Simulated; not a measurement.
# C3H3F3: single points with varied inputs

Aim: run C3H3F3 under a spread of inputs, and see what each costs and gives.

Computed with an electronic-structure code, Gaussian basis. Level: the settings change from run to run.

## 1. The geometry

The geometry comes from an earlier relaxation with PBE0-D4 in a triple-zeta def2 set; it is a stationary point, not always the lowest conformer.

SMILES `F/C=C(\F)CF`, 9 atoms, charge 0, spin multiplicity 1.

Atoms are counted from 1 here; the program's logs count them from 0.

Bond lengths: F1–C2 1.331 Å, C2–C3 1.321 Å, C2–H7 1.080 Å, C3–F4 1.336 Å, C3–C5 1.489 Å, C5–F6 1.372 Å, C5–H8 1.096 Å, C5–H9 1.096 Å. Angles: F1–C2–C3 121.8°, F1–C2–H7 115.4°, C3–C2–H7 122.8°, C2–C3–F4 121.8°, C2–C3–C5 125.9°, F4–C3–C5 112.3°, C3–C5–F6 110.6°, C3–C5–H8 110.0°, C3–C5–H9 110.0°, F6–C5–H8 108.8°, F6–C5–H9 108.8°, H8–C5–H9 108.5°.

As a file:

```xyz
9
charge 0, multiplicity 1
F     1.6707   -1.6678   -1.0188
C     1.1672   -0.6011   -0.4021
C    -0.1334   -0.4431   -0.2327
F    -1.0148   -1.3461   -0.6710
C    -0.7927    0.7093    0.4407
F     0.1436    1.6116    0.8781
H     1.8941    0.1186   -0.0551
H    -1.4713    1.2136   -0.2564
H    -1.3749    0.3587    1.3002
```

## 2. B97/STO-3G

Set apart from the defaults: coordinates scaled by 1.05.

Contents of in.yaml:

```yaml
crystal:
  periodic: [false, false, false]
  atoms:
    - {symbol: F, position_ang: [1.754268, -1.751218, -1.069769]}
    - {symbol: C, position_ang: [1.225544, -0.631190, -0.422172]}
    - {symbol: C, position_ang: [-0.140028, -0.465294, -0.244358]}
    - {symbol: F, position_ang: [-1.065519, -1.413450, -0.704546]}
    - {symbol: C, position_ang: [-0.832320, 0.744794, 0.462712]}
    - {symbol: F, position_ang: [0.150729, 1.692214, 0.922057]}
    - {symbol: H, position_ang: [1.988806, 0.124521, -0.057872]}
    - {symbol: H, position_ang: [-1.544822, 1.274254, -0.269257]}
    - {symbol: H, position_ang: [-1.443629, 0.376650, 1.365249]}
basis:
  gaussian: {orbitals: STO-3G}
hamiltonian: {xc: {name: B97}}
```

On the command line:

```
$ dft run in.yaml --threads 4 --pin off --events-out ev --progress --plain --max-ram 10444MiB
```

The program printed:

```text
Functional definition: B97
  name "B97"
  cite "Becke, J. Chem. Phys. 107, 8554 (1997) doi:10.1063/1.475007"
  parameter cx = 0.1943
  parameter cx0 = 0.8094
  parameter cx1 = 0.5073
  parameter cx2 = 0.7481
  parameter css0 = 0.1737
  parameter css1 = 2.3487
  parameter css2 = -2.4868
  parameter cos0 = 0.9454
  parameter cos1 = 0.7471
  parameter cos2 = -4.5961
  exchange = spin_sum(e_x_unif_s*poly(b97_u_x, cx0, cx1, cx2)) + cx*exact_x
  correlation = spin_sum(e_c_pw_same_spin*poly(b97_u_same, css0, css1, css2))
      + integral(e_c_pw_opposite_spin*poly(b97_u_opposite, cos0, cos1, cos2))
474 factors; integrals over basis functions are off by at most 3.9e-5 eV
mean field evaluation 1: about -11148.5681 eV, gradient 1.9e1 eV
mean field evaluation 2: about -11147.5594 eV, gradient 2.8e1 eV
mean field evaluation 4: about -11149.7377 eV, gradient 2.0e0 eV
mean field evaluation 8: about -11149.6804 eV, gradient 3.7e-2 eV
mean field -11149.68045090 eV, -409.7431990457 hartree, gradient 2.2e-5 eV, S^2 0.000000; 0 other end points of the search recorded, 0 dependent functions left out
reference -11149.68046174 eV, -409.7431994440 hartree; 24, 24 occupied and 9, 9 virtual orbitals, 474 factors
Total energy: -11149.68046174 eV, -409.7431994440 hartree
```

It took 0.85 s on 4 threads of Arm Neoverse V1, shared host.

## 3. CAM-B3LYP/def2-TZVPP

Options: finite nuclei, the search for lower states set to light.

Contents of in.yaml:

```yaml
crystal:
  periodic: [false, false, false]
  atoms:
    - {symbol: F, position_ang: [1.670731, -1.667827, -1.018828]}
    - {symbol: C, position_ang: [1.167185, -0.601134, -0.402069]}
    - {symbol: C, position_ang: [-0.133360, -0.443137, -0.232722]}
    - {symbol: F, position_ang: [-1.014780, -1.346143, -0.670996]}
    - {symbol: C, position_ang: [-0.792685, 0.709328, 0.440678]}
    - {symbol: F, position_ang: [0.143551, 1.611632, 0.878150]}
    - {symbol: H, position_ang: [1.894101, 0.118591, -0.055116]}
    - {symbol: H, position_ang: [-1.471259, 1.213575, -0.256435]}
    - {symbol: H, position_ang: [-1.374885, 0.358714, 1.300237]}
basis:
  gaussian: {orbitals: def2-TZVPP, nuclear_model: gaussian}
hamiltonian: {xc: {name: CAM-B3LYP}}
scf: {lower_state_search: light}
output: {forces: true}
```

The command is unchanged.

The program printed:

```text
Functional definition: CAM-B3LYP
  name "CAM-B3LYP"
  cite "Yanai, Tew & Handy, Chem. Phys. Lett. 393, 51 (2004) doi:10.1016/j.cplett.2004.06.011"
  cite "Iikura, Tsuneda, Yanai & Hirao, J. Chem. Phys. 115, 3540 (2001) doi:10.1063/1.1383587"
  cite "Becke, Phys. Rev. A 38, 3098 (1988) doi:10.1103/PhysRevA.38.3098"
  cite "Lee, Yang & Parr, Phys. Rev. B 37, 785 (1988) doi:10.1103/PhysRevB.37.785"
  cite "Vosko, Wilk & Nusair, Can. J. Phys. 58, 1200 (1980) doi:10.1139/p80-159"
  parameter alpha = 0.19
  parameter beta = 0.46
  parameter omega = 0.33/bohr
  parameter ac = 0.81
  # Exact exchange under (alpha + beta erf(omega r))/r, Becke's under what is left of 1/r.
  exchange = (1 - alpha - beta)*b88_x + beta*b88_x_sr(omega) + alpha*exact_x + beta*exact_x_lr(omega)
  correlation = (1 - ac)*vwn5_c + ac*lyp_c
1185 factors; their error is unknown
261 factors; integrals over basis functions are off by at most 1.0e-5 eV
mean field evaluation 1: about -11308.2357 eV, gradient 3.7e1 eV
mean field evaluation 2: about -11309.3404 eV, gradient 3.0e1 eV
mean field evaluation 4: about -11310.5400 eV, gradient 1.8e0 eV
mean field evaluation 8: about -11310.5478 eV, gradient 1.4e-1 eV
mean field evaluation 16: about -11310.5603 eV, gradient 6.9e-4 eV
mean field -11310.56034483 eV, -415.6554260992 hartree, gradient 1.8e-5 eV, S^2 0.000000; 0 other end points of the search recorded, 0 dependent functions left out
the calculation of the forces begins
reference -11310.56045279 eV, -415.6554300669 hartree; 24, 24 occupied and 204, 204 virtual orbitals, 1185 factors
Total energy: -11310.56045279 eV, -415.6554300669 hartree
Atom 0 at     1.670731    -1.667827    -1.018828 Å, force     0.041864    -0.128671    -0.071734 eV/Å
Atom 1 at     1.167185    -0.601134    -0.402069 Å, force    -0.289686     0.239288     0.144333 eV/Å
Atom 2 at    -0.133360    -0.443137    -0.232722 Å, force     0.453435     0.052842     0.001942 eV/Å
Atom 3 at    -1.014780    -1.346143    -0.670996 Å, force    -0.089117    -0.094590    -0.046609 eV/Å
Atom 4 at    -0.792685     0.709328     0.440678 Å, force    -0.326918    -0.085664    -0.025471 eV/Å
Atom 5 at     0.143551     1.611632     0.878150 Å, force     0.115783     0.089805     0.041339 eV/Å
Atom 6 at     1.894101     0.118591    -0.055116 Å, force    -0.057780    -0.074491    -0.034778 eV/Å
Atom 7 at    -1.471259     1.213575    -0.256435 Å, force     0.081014    -0.043654     0.076269 eV/Å
Atom 8 at    -1.374885     0.358714     1.300237 Å, force     0.071405     0.045134    -0.085289 eV/Å
Dipole moment:    -0.183658     0.230586     0.137130 e Å
```

Run time: 3.6 s. Hardware: 4 threads of Arm Neoverse V1, shared host; peak memory 0.62 GiB.

Largest force 0.457 eV/Å, dipole 1.56 D.

## 4. r2SCAN/aug-cc-pVTZ

Options: coordinates scaled by 1.25, D3(BJ) with three-body dispersion.

Contents of in.yaml:

```yaml
crystal:
  periodic: [false, false, false]
  atoms:
    - {symbol: F, position_ang: [2.088414, -2.084784, -1.273535]}
    - {symbol: C, position_ang: [1.458981, -0.751417, -0.502586]}
    - {symbol: C, position_ang: [-0.166699, -0.553921, -0.290902]}
    - {symbol: F, position_ang: [-1.268475, -1.682679, -0.838745]}
    - {symbol: C, position_ang: [-0.990857, 0.886660, 0.550848]}
    - {symbol: F, position_ang: [0.179439, 2.014540, 1.097687]}
    - {symbol: H, position_ang: [2.367627, 0.148239, -0.068895]}
    - {symbol: H, position_ang: [-1.839073, 1.516969, -0.320544]}
    - {symbol: H, position_ang: [-1.718606, 0.448393, 1.625297]}
basis:
  gaussian: {orbitals: aug-cc-pVTZ}
hamiltonian: {xc: {name: r2SCAN}, dispersion: d3bjatm}
output: {forces: true}
```

Launched as before.

The program printed:

```text
Functional definition: r2SCAN
  name "r2SCAN"
  cite "Furness, Kaplan, Ning, Perdew & Sun, J. Phys. Chem. Lett. 11, 8208 (2020) doi:10.1021/acs.jpclett.0c02405"
  cite "Furness, Kaplan, Ning, Perdew & Sun, J. Phys. Chem. Lett. 11, 9248 (2020) doi:10.1021/acs.jpclett.0c03077"
  parent r2scan
  parameter k0 = 0.174
  parameter k1 = 0.065
  parameter a1 = 4.9479
  exchange = r2scan_x(k0 = k0, k1 = k1, a1 = a1)
  correlation = r2scan_c
1401 factors; their error is unknown
mean field evaluation 1: about -11296.4123 eV, gradient 3.9e1 eV
mean field evaluation 2: about -11289.7954 eV, gradient 7.6e1 eV
mean field evaluation 4: about -11298.6872 eV, gradient 9.5e0 eV
mean field evaluation 8: about -11298.9407 eV, gradient 1.9e-1 eV
mean field evaluation 16: about -11298.8935 eV, gradient 1.2e-3 eV
mean field -11298.89349015 eV, -415.2266770979 hartree, gradient 4.4e-5 eV, S^2 0.000000; 0 other end points of the search recorded, 0 dependent functions left out
the calculation of the forces begins
reference -11298.89351199 eV, -415.2266779005 hartree; 24, 24 occupied and 321, 321 virtual orbitals, 1401 factors
Total energy: -11298.93198113 eV, -415.2280916153 hartree
Atom 0 at     2.088414    -2.084784    -1.273535 Å, force    -2.304453     4.557946     2.644962 eV/Å
Atom 1 at     1.458981    -0.751417    -0.502586 Å, force    -3.158700    -0.136334     0.121433 eV/Å
Atom 2 at    -0.166699    -0.553921    -0.290902 Å, force     3.244861    -1.108207    -0.814183 eV/Å
Atom 3 at    -1.268475    -1.682679    -0.838745 Å, force     3.652307     3.813179     1.855946 eV/Å
Atom 4 at    -0.990857     0.886660     0.550848 Å, force    -0.943276     0.134282     0.134896 eV/Å
Atom 5 at     0.179439     2.014540     1.097687 Å, force    -3.367159    -3.572378    -1.753357 eV/Å
Atom 6 at     2.367627     0.148239    -0.068895 Å, force    -3.101658    -3.237666    -1.571629 eV/Å
Atom 7 at    -1.839073     1.516969    -0.320544 Å, force     3.180103    -1.918427     2.773713 eV/Å
Atom 8 at    -1.718606     0.448393     1.625297 Å, force     2.797976     1.467604    -3.391782 eV/Å
Dipole moment:    -0.284633     0.483932     0.281850 e Å
```

It took 7.5 s on 4 threads of Arm Neoverse V1, shared host; peak memory 0.54 GiB.

Largest force 5.752 eV/Å, dipole 3.02 D.

## 5. LC-wPBE/aug-pcseg-2

Set apart from the defaults: atoms shaken by 0.03 Å, high accuracy.

Contents of in.yaml:

```yaml
crystal:
  periodic: [false, false, false]
  atoms:
    - {symbol: F, position_ang: [1.688338, -1.750150, -1.011990]}
    - {symbol: C, position_ang: [1.201652, -0.544955, -0.371970]}
    - {symbol: C, position_ang: [-0.145737, -0.454701, -0.262614]}
    - {symbol: F, position_ang: [-1.034050, -1.346006, -0.748431]}
    - {symbol: C, position_ang: [-0.790797, 0.743827, 0.389703]}
    - {symbol: F, position_ang: [0.114624, 1.584507, 0.886803]}
    - {symbol: H, position_ang: [1.883286, 0.061937, -0.090807]}
    - {symbol: H, position_ang: [-1.516152, 1.229672, -0.244460]}
    - {symbol: H, position_ang: [-1.296726, 0.353693, 1.352475]}
basis:
  gaussian: {orbitals: aug-pcseg-2}
hamiltonian: {xc: {name: LC-wPBE}}
accuracy: high
output: {forces: true}
```

The command is unchanged.

The program printed:

```text
Functional definition: LC-wPBE
  name "LC-wPBE"
  cite "Vydrov & Scuseria, J. Chem. Phys. 125, 234109 (2006) doi:10.1063/1.2409292"
  cite "Heyd & Scuseria, J. Chem. Phys. 120, 7274 (2004) doi:10.1063/1.1668634"
  cite "Ernzerhof & Perdew, J. Chem. Phys. 109, 3313 (1998) doi:10.1063/1.476928"
  cite "Perdew, Burke & Ernzerhof, Phys. Rev. Lett. 77, 3865 (1996) doi:10.1103/PhysRevLett.77.3865"
  parent pbe
  parameter omega = 0.4/bohr
  exchange = pbe_x_sr(omega) + exact_x_lr(omega)
  correlation = pbe_c
5294 factors; integrals over basis functions are off by at most 3.3e-9 eV
1126 factors; integrals over basis functions are off by at most 2.5e-9 eV
mean field evaluation 1: about -11304.3954 eV, gradient 3.6e1 eV
mean field evaluation 2: about -11305.5618 eV, gradient 2.9e1 eV
mean field evaluation 4: about -11306.6055 eV, gradient 1.6e0 eV
mean field evaluation 8: about -11306.6120 eV, gradient 1.8e-1 eV
mean field evaluation 16: about -11306.6120 eV, gradient 1.5e-4 eV
mean field -11306.61202733 eV, -415.5103281073 hartree, gradient 6.5e-8 eV, S^2 0.000000; 0 other end points of the search recorded, 0 dependent functions left out
the calculation of the forces begins
reference -11306.61202733 eV, -415.5103281074 hartree; 24, 24 occupied and 321, 321 virtual orbitals, 5294 factors
Total energy: -11306.61202733 eV, -415.5103281074 hartree
Atom 0 at     1.688338    -1.750150    -1.011990 Å, force    -0.732620     2.716779     1.396084 eV/Å
Atom 1 at     1.201652    -0.544955    -0.371970 Å, force    -6.458769    -7.530030    -3.527365 eV/Å
Atom 2 at    -0.145737    -0.454701    -0.262614 Å, force     1.805524     0.815380    -0.362149 eV/Å
Atom 3 at    -1.034050    -1.346006    -0.748431 Å, force     0.976127     0.597730     0.463349 eV/Å
Atom 4 at    -0.790797     0.743827     0.389703 Å, force    -1.546437    -2.696322     2.237247 eV/Å
Atom 5 at     0.114624     1.584507     0.886803 Å, force     1.504466     1.416063    -0.136645 eV/Å
Atom 6 at     1.883286     0.061937    -0.090807 Å, force     4.543556     4.107044     1.975379 eV/Å
Atom 7 at    -1.516152     1.229672    -0.244460 Å, force    -0.134899     0.254585    -0.314148 eV/Å
Atom 8 at    -1.296726     0.353693     1.352475 Å, force     0.043053     0.318769    -1.731754 eV/Å
Dipole moment:    -0.233057     0.364372     0.182969 e Å
```

It took 43 s on 4 threads of Arm Neoverse V1, shared host; peak memory 4.6 GiB.

Largest force 10.529 eV/Å, dipole 2.26 D.

## 6. B2GP-PLYP/6-31G*

This run has relativity set to none.

Contents of in.yaml:

```yaml
crystal:
  periodic: [false, false, false]
  atoms:
    - {symbol: F, position_ang: [1.670731, -1.667827, -1.018828]}
    - {symbol: C, position_ang: [1.167185, -0.601134, -0.402069]}
    - {symbol: C, position_ang: [-0.133360, -0.443137, -0.232722]}
    - {symbol: F, position_ang: [-1.014780, -1.346143, -0.670996]}
    - {symbol: C, position_ang: [-0.792685, 0.709328, 0.440678]}
    - {symbol: F, position_ang: [0.143551, 1.611632, 0.878150]}
    - {symbol: H, position_ang: [1.894101, 0.118591, -0.055116]}
    - {symbol: H, position_ang: [-1.471259, 1.213575, -0.256435]}
    - {symbol: H, position_ang: [-1.374885, 0.358714, 1.300237]}
basis:
  gaussian: {orbitals: "6-31G*"}
hamiltonian: {xc: {name: B2GP-PLYP}, pseudopotentials: {relativity: none}}
```

Same command.

The program printed:

```text
Functional definition: B2GP-PLYP
  name "B2GP-PLYP"
  cite "Karton, Tarnopolsky, Lamère, Schatz & Martin, J. Phys. Chem. A 112, 12868 (2008) doi:10.1021/jp801805p"
  cite "Becke, Phys. Rev. A 38, 3098 (1988) doi:10.1103/PhysRevA.38.3098"
  cite "Lee, Yang & Parr, Phys. Rev. B 37, 785 (1988) doi:10.1103/PhysRevB.37.785"
  parameter a = 0.65
  parameter c = 0.36
  exchange = (1 - a)*b88_x + a*exact_x
  correlation = (1 - c)*lyp_c + c*(mp2_os + mp2_ss)
906 factors; integrals over basis functions are off by at most 1.1e-3 eV
mean field evaluation 1: about -11284.6872 eV, gradient 2.9e1 eV
mean field evaluation 2: about -11284.6954 eV, gradient 2.9e1 eV
mean field evaluation 4: about -11286.1841 eV, gradient 3.9e0 eV
mean field evaluation 8: about -11286.2133 eV, gradient 6.7e-2 eV
mean field evaluation 16: about -11286.2133 eV, gradient 3.0e-5 eV
mean field -11286.21326854 eV, -414.7606875487 hartree, gradient 8.5e-6 eV, S^2 0.000000; 0 other end points of the search recorded, 0 dependent functions left out
6 core orbitals not correlated: weight in the atoms' cores, before any rotation towards them, 1.000 or more for the frozen orbitals, at most 0.000 for the correlated occupied ones
reference -11286.21333875 eV, -414.7606901291 hartree; 18, 18 occupied and 72, 72 virtual orbitals, 906 factors
second order -27.69385641 eV of doubles, -0.00000000 eV of singles
Total energy: -11296.18312706 eV, -415.1270730916 hartree
```

Run time: 1.2 s. Hardware: 4 threads of Arm Neoverse V1, shared host.

## 7. PBE-QIDH/def2-mTZVPP

This run has a point charge of -1.00 e beside it.

in.yaml, as its differences from that of step 6:

```diff
@@ -13,3 +13,3 @@
 basis:
-  gaussian: {orbitals: "6-31G*"}
-hamiltonian: {xc: {name: B2GP-PLYP}, pseudopotentials: {relativity: none}}
+  gaussian: {orbitals: def2-mTZVPP, point_charges: [{charge: -1.00, position_ang: [5.954, 0.445, -0.494]}]}
+hamiltonian: {xc: {name: PBE-QIDH}}
```

Same command.

The program printed:

```text
Functional definition: PBE-QIDH
  name "PBE-QIDH"
  cite "Brémond, Sancho-García, Pérez-Jiménez & Adamo, J. Chem. Phys. 141, 031101 (2014) doi:10.1063/1.4890314"
  cite "Perdew, Burke & Ernzerhof, Phys. Rev. Lett. 77, 3865 (1996) doi:10.1103/PhysRevLett.77.3865"
  parameter a = 3^(-1/3)
  parameter c = 1/3
  exchange = (1 - a)*pbe_x + a*exact_x
  correlation = (1 - c)*pbe_c + c*(mp2_os + mp2_ss)
1297 factors; integrals over basis functions are off by at most 1.0e-3 eV
mean field evaluation 1: about -11286.4475 eV, gradient 3.1e1 eV
mean field evaluation 2: about -11286.5274 eV, gradient 3.1e1 eV
mean field evaluation 4: about -11288.2195 eV, gradient 4.1e0 eV
mean field evaluation 8: about -11288.2500 eV, gradient 8.5e-2 eV
mean field evaluation 16: about -11288.2500 eV, gradient 5.2e-5 eV
mean field -11288.25004183 eV, -414.8355375867 hartree, gradient 6.5e-6 eV, S^2 0.000000; 0 other end points of the search recorded, 0 dependent functions left out
6 core orbitals not correlated: weight in the atoms' cores, before any rotation towards them, 1.000 or more for the frozen orbitals, at most 0.000 for the correlated occupied ones
reference -11288.25005007 eV, -414.8355378894 hartree; 18, 18 occupied and 120, 120 virtual orbitals, 1297 factors
second order -31.84593956 eV of doubles, -0.00000000 eV of singles
Total energy: -11298.86536326 eV, -415.2256434537 hartree
```

Run time: 2.3 s. Hardware: 4 threads of Arm Neoverse V1, shared host; peak memory 0.32 GiB.

## 8. BLYP/def2-SVPD

This run has multiplicity 3, D4 dispersion.

in.yaml, as its differences from that of step 7:

```diff
@@ -13,3 +13,4 @@
 basis:
-  gaussian: {orbitals: def2-mTZVPP, point_charges: [{charge: -1.00, position_ang: [5.954, 0.445, -0.494]}]}
-hamiltonian: {xc: {name: PBE-QIDH}}
+  gaussian: {orbitals: def2-SVPD}
+magnetization: {spin_polarized: true, initial_magnetization: 2}
+hamiltonian: {xc: {name: BLYP}, dispersion: d4}
```

Same command.

The program printed:

```text
Functional definition: BLYP
  name "BLYP"
  cite "Becke, Phys. Rev. A 38, 3098 (1988) doi:10.1103/PhysRevA.38.3098"
  cite "Lee, Yang & Parr, Phys. Rev. B 37, 785 (1988) doi:10.1103/PhysRevB.37.785"
  parameter beta = 0.0042
  parameter a = 0.04918
  parameter b = 0.132
  parameter c = 0.2533
  parameter d = 0.349
  exchange = b88_x(beta = beta)
  correlation = lyp_c(a = a, b = b, c = c, d = d)
1254 factors; their error is unknown
mean field evaluation 1: about -11289.8344 eV, gradient 3.3e1 eV
mean field evaluation 2: about -11280.9381 eV, gradient 4.9e1 eV
mean field evaluation 4: about -11294.8090 eV, gradient 5.3e0 eV
mean field evaluation 8: about -11294.9086 eV, gradient 1.6e-1 eV
mean field evaluation 16: about -11294.8346 eV, gradient 1.6e-3 eV
mean field -11294.83457570 eV, -415.0775147432 hartree, gradient 5.1e-5 eV, S^2 2.004936; 2 other end points of the search recorded, 0 dependent functions left out
reference -11294.83494710 eV, -415.0775283918 hartree; 25, 23 occupied and 128, 130 virtual orbitals, 1254 factors
Total energy: -11295.16253394 eV, -415.0895669860 hartree
```

It took 3.5 s on 4 threads of Arm Neoverse V1, shared host; peak memory 0.25 GiB.

⟨S²⟩ 2.005.

(Continued in part 2 of 2.)
